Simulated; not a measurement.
**Rock-salt BaO**

These are r²SCANh (plane waves, PAW) values and carry that method's errors.

Numerical settings: plane-wave cutoff 600 eV, 8×8×8 k mesh, scalar-relativistic PAW data made under PBE.

Cell (relaxed at this level):

```xyz
2
Lattice="0.0000 2.7672 2.7672 2.7672 0.0000 2.7672 2.7672 2.7672 0.0000" Properties=species:S:1:pos:R:3 pbc="T T T"
Ba     0.0000     0.0000     0.0000
O      2.7672     2.7672     2.7672
```

For rock-salt BaO, the elastic constant C11 is 133 GPa and the elastic constant C12 comes out as 49.2 GPa. The elastic constant C44 comes out as 35.2 GPa, the voigt–Reuss–Hill bulk modulus is 77.3 GPa and the polycrystal shear modulus (Hill average) is 37.8 GPa. The Young modulus is 97.5 GPa. The Poisson ratio is 0.290.

Measured, for comparison: elastic constant C11 126 GPa, elastic constant C12 50.0 GPa, elastic constant C44 33.7 GPa (temperature not stated, no zero-point or thermal correction; as tabulated in Oses et al. (2018), arXiv:1811.08464). Computed (rounded) less measured: elastic constant C11 +6 %, elastic constant C12 -2 %, elastic constant C44 +4 %. A static lattice is as a rule a little smaller and stiffer than an uncorrected measurement, which narrows the difference in the elastic constant C11, elastic constant C44 and would widen misses of the other sign.

Elastic constants are with the ions relaxed.

Spin–orbit coupling is not included.

Cost on a shared machine: very roughly 50 core-minutes.

The program is a code for electronic structure.
